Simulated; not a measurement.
**Al(PH3)H3 (AlPH6): trial inputs and their diagnosis**

2 inputs were typed for Al(PH3)H3 (AlPH6). Each is run as it stands; the log then has to tell whether the result can be used.

Method: the settings change from run to run; program: unnamed code, Gaussian basis.

## 1. The molecule

The geometry comes from an earlier relaxation with PBE-D4 in a triple-zeta def2 set; it is a stationary point, not always the lowest conformer.

8 atoms, charge 0, spin multiplicity 1.

Atoms are counted from 1 here; the program's logs count them from 0.

Bond lengths: Al1–P2 2.514 Å, Al1–H6 1.607 Å, Al1–H7 1.607 Å, Al1–H8 1.607 Å, P2–H3 1.421 Å, P2–H4 1.421 Å, P2–H5 1.421 Å. Angles: P2–Al1–H6 96.5°, P2–Al1–H7 96.5°, P2–Al1–H8 96.5°, H6–Al1–H7 118.7°, H6–Al1–H8 118.7°, H7–Al1–H8 118.7°, Al1–P2–H3 119.5°, Al1–P2–H4 119.4°, Al1–P2–H5 119.5°, H3–P2–H4 97.9°, H3–P2–H5 97.9°, H4–P2–H5 97.9°.

## 2. Input 1

Input file in.yaml:

```yaml
crystal:
  periodic: [false, false, false]
  atoms:
    - {symbol: Al, position_ang: [-0.102062, -0.020510, -3.233275]}
    - {symbol: P, position_ang: [0.089426, -0.017355, 2.174855]}
    - {symbol: H, position_ang: [1.521984, 2.271767, 3.932660]}
    - {symbol: H, position_ang: [1.224729, -2.446645, 3.802863]}
    - {symbol: H, position_ang: [-2.730613, 0.126750, 3.812882]}
    - {symbol: H, position_ang: [3.443307, -0.048083, -3.644742]}
    - {symbol: H, position_ang: [-1.657077, 3.105211, -3.524957]}
    - {symbol: H, position_ang: [-1.823045, -2.898528, -3.652849]}
basis:
  gaussian: {orbitals: def2-mTZVP}
magnetization: {spin_polarized: true, initial_magnetization: 0}
hamiltonian: {xc: {name: wPBEh}}
scf: {lower_state_search: off}
output: {forces: true}
```

Command:

```bash
$ dft run in.yaml --threads 4 --pin off --events-out ev --progress --plain --max-ram 3916MiB
```

The log of the run, cut to the lines that bear on the results:

```text
Functional definition: wPBEh
  name "wPBEh"
  cite "Heyd, Scuseria & Ernzerhof, J. Chem. Phys. 118, 8207 (2003) doi:10.1063/1.1564060"
  cite "Krukau, Vydrov, Izmaylov & Scuseria, J. Chem. Phys. 125, 224106 (2006) doi:10.1063/1.2404663"
  cite "Heyd & Scuseria, J. Chem. Phys. 120, 7274 (2004) doi:10.1063/1.1668634"
  cite "Ernzerhof & Perdew, J. Chem. Phys. 109, 3313 (1998) doi:10.1063/1.476928"
  cite "Perdew, Burke & Ernzerhof, Phys. Rev. Lett. 77, 3865 (1996) doi:10.1103/PhysRevLett.77.3865"
  parent pbe
[...]
587 factors; integrals over basis functions are off by at most 4.9e-4 eV
108 factors; integrals over basis functions are off by at most 3.2e-6 eV
[...]
mean field -15958.03119228 eV, -586.4468295743 hartree, gradient 2.0e-6 eV, S^2 4.359085; 0 other end points of the search recorded, 0 dependent functions left out
[...]
reference -15958.03127146 eV, -586.4468324841 hartree; 17, 17 occupied and 45, 45 virtual orbitals, 587 factors
Total energy: -15958.03127146 eV, -586.4468324841 hartree
Atom 0 at    -0.102062    -0.020510    -3.233275 Å, force    -0.488654    -0.126553    -0.109690 eV/Å
Atom 1 at     0.089426    -0.017355     2.174855 Å, force     0.022864    -0.039751     0.277396 eV/Å
Atom 2 at     1.521984     2.271767     3.932660 Å, force    -0.077330    -0.123764    -0.094404 eV/Å
Atom 3 at     1.224729    -2.446645     3.802863 Å, force    -0.079558     0.170402    -0.113577 eV/Å
Atom 4 at    -2.730613     0.126750     3.812882 Å, force     0.133841    -0.006880    -0.077270 eV/Å
Atom 5 at     3.443307    -0.048083    -3.644742 Å, force    -0.026451    -0.002313     0.003152 eV/Å
Atom 6 at    -1.657077     3.105211    -3.524957 Å, force     0.200207    -0.303357     0.039540 eV/Å
Atom 7 at    -1.823045    -2.898528    -3.652849 Å, force     0.315080     0.432215     0.074854 eV/Å
Dipole moment:     0.433961     0.116072     0.109142 e Å
Checks for a lower state left out: stability, starts, cluster_reference, orbital_swaps, neighbouring_geometries, increment
```

It took 1.3 s on 4 threads of Arm Neoverse V2, shared host.

What is wrong: The run converged, but a converged run isn't a right one. The geometry is stretched to more than twice its size. The shortest distance is 3.14 Å (P2–H4), against 1.42 Å in the relaxed molecule. Its energy is no property of the relaxed molecule. Fix: use the relaxed coordinates.

## 3. Input 2

Input file in.yaml:

```yaml
crystal:
  periodic: [false, false, false]
  atoms:
    - {symbol: Al, position_ang: [-0.004282, 0.009853, -1.450788]}
    - {symbol: P, position_ang: [0.002727, -0.006914, 1.063541]}
    - {symbol: H, position_ang: [0.675271, 1.027963, 1.767128]}
    - {symbol: H, position_ang: [0.570609, -1.112186, 1.752144]}
    - {symbol: H, position_ang: [-1.230515, 0.048493, 1.766678]}
    - {symbol: H, position_ang: [1.590885, -0.038276, -1.636754]}
    - {symbol: H, position_ang: [-0.759791, 1.417367, -1.622456]}
    - {symbol: H, position_ang: [-0.844905, -1.346301, -1.639494]}
basis:
  gaussian: {orbitals: LANL2DZ, final_grid: {core_spheres: 20, valence_spheres: 16, degree: 47}}
hamiltonian: {xc: {name: r2SCAN50}}
accuracy: high
scf: {lower_state_search: full}
output: {forces: true}
```

Same command.

The log of the run:

```text
Error: <dir> can't be read: No such file or directory (os error 2)
```

Wall time 0.05 s (4 threads of Arm Neoverse V2, shared host).

What is wrong: Nothing was computed: the input was turned down at the start. It says: «<dir> can't be read: No such file or directory (os error 2)» The program finds no basis under the name given. Remedy: name a listed orbital basis.

## 4. How the tries ended

| input | level | ended | cause | time |
| --- | --- | --- | --- | --- |
| 1 | wPBEh/def2-mTZVP | converged | the geometry is stretched to more than twice its size | 1.3 s |
| 2 | r2SCAN50/LANL2DZ | refused | the program finds no basis under the name given | 0.05 s |

**Reading.** 1 converged, 1 refused. A refusal costs next to no computing time. The dangerous case is the input that converges on a wrong geometry, charge, spin, basis or grid: often only a look at the input shows it.
